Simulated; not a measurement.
**fcc Cu**

All values below come from LDA (PAW).

Settings: plane-wave cutoff 520 eV, 30×30×30 k mesh, Fermi–Dirac smearing of a width set by the program, no spin polarisation, scalar-relativistic PAW data made under PBE.

Cell (relaxed at this level):

```yaml
crystal:
  lattice:
    - [0.00000, 1.75902, 1.75902]
    - [1.75902, 0.00000, 1.75902]
    - [1.75902, 1.75902, 0.00000]
  atoms:
    - { symbol: Cu, position: [0.00000, 0.00000, 0.00000] }
```

- elastic constant C11: 235 GPa
- elastic constant C12: 166 GPa
- elastic constant C44: 102 GPa
- Voigt–Reuss–Hill bulk modulus: 189 GPa
- Voigt–Reuss–Hill shear modulus (Hill average): 66.3 GPa
- Young modulus: 178 GPa
- Poisson ratio: 0.343

Measured, for comparison: elastic constant C11 176 GPa, elastic constant C12 125 GPa, elastic constant C44 81.8 GPa (0 K, extrapolated to 0 K; zero-point effects included; as tabulated in Malica and Corso (2021), arXiv:2109.00459). Computed (rounded) less measured: elastic constant C11 +34 %, elastic constant C12 +33 %, elastic constant C44 +25 %.

Elastic constants are with the ions relaxed.

The computed numbers hold no vibrational or temperature effects.

Cost on a shared machine: around 2.9 core-minutes (rough).

The program is a quantum-chemistry and plane-wave code.
